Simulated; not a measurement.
In DFT-r²SCAN with PAW potentials, CsPbI3 in the cubic perovskite structure (Pm-3m) relaxes to a = 6.333 Å. Cs has 12 nearest neighbours from 4.48 Å (cuboctahedral); Pb has 6 nearest neighbours from 3.17 Å (octahedral). Against the elements it lies at -1.17 eV/atom, with no fitted shifts.

The Kohn–Sham gap is 1.70 eV (direct). The valence maximum lies at R and the conduction minimum at R. The screened hybrid HSE06 puts the gap at 1.85 eV. Gap from r²SCAN with spin–orbit coupling: 0.39 eV. The hole mass is 0.15 mₑ (isotropic).

An equation-of-state fit gives a bulk modulus of 166 kbar. The relaxed-ion elastic constants in GPa are C11 = 39.7, C12 = 5.1, C44 = 4.3. The elastic constants imply a Debye temperature near 116 K. Without the LO–TO term the highest mode at Γ lies at 74 cm^-1. Bader charges are Cs +0.89, Pb +1.00, I -0.63 e.

Measured, for comparison: a (Å) 6.289 [high temperature; as given in Mikhail O. Nestoklon, Erik Kirstein, Dmitri R. Yakovlev et al., Nano Letters (2023), arXiv:2305.10586] against 6.333. The calculation is for a static lattice.

This is a known high-temperature phase of the composition, computed here at zero pressure and temperature. Symmetry was held in the r²SCAN relaxation; whether a distortion lowers the energy is not shown. The references are the lowest solids computed at this level, not always the standard phases. Spin–orbit coupling is left out wherever it is not named.

Potentials: the later of the program's two PAW sets.
